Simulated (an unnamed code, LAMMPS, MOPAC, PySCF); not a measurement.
## Lattice parameter a of rock-salt LiF: levels of theory against measurement

Reference value: 3.972 Å (measured, static lattice: zero-point anharmonic expansion removed, our sources range from 3.964 to 3.974; as tabulated in Mejia-Rodriguez and Trickey (2018), arXiv:1807.09216).

```
level (code)                                     value (Å)  error (%)
--------------------------------------------  ------------  ---------
ionic model catlow1977 (shell model, LAMMPS)         3.915      -1.44
PM3 semi-empirical Hartree-Fock (MOPAC)              4.964        +25
PBE (unnamed code)                                         4.068      +2.42
rVV10 (unnamed code)                                       4.031      +1.49
r²SCANh (unnamed code)                                     3.978      +0.15
Hartree–Fock (unnamed code)                                3.994      +0.55
CCSD(T) (PySCF)                               4.014 ± 0.02      +1.06
```

Of the ranked levels r²SCANh (+0.15 %) comes nearest. Among them PM3 semi-empirical Hartree-Fock (MOPAC) (+25 %) misses by most. Within 2 %: ionic model catlow1977, rVV10, r²SCANh, Hartree–Fock, CCSD(T).

A ± on a computed value is a rough bar: the spread of its extrapolation, a floor set from checks against published values, or a statistical error. PM3 semi-empirical Hartree-Fock (MOPAC): the cell moved over 20 % in volume from its start. PM3 semi-empirical Hartree-Fock (MOPAC): the method was fitted mainly to molecules. PM3 semi-empirical Hartree-Fock (MOPAC): the run uses a supercell at the zone centre in place of a k mesh. Cutoffs and k meshes differ between the levels. The unnamed code's density-functional and Hartree–Fock values are scalar-relativistic unless marked +SOC, with PAW data made under PBE.

Empirical potentials (ionic model catlow1977) are fitted to chosen data: where that held the value shown, agreement is built in, and what lay outside the fit can be far off.

Differences are worked out from the printed values.

The unnamed code is a first-principles code.
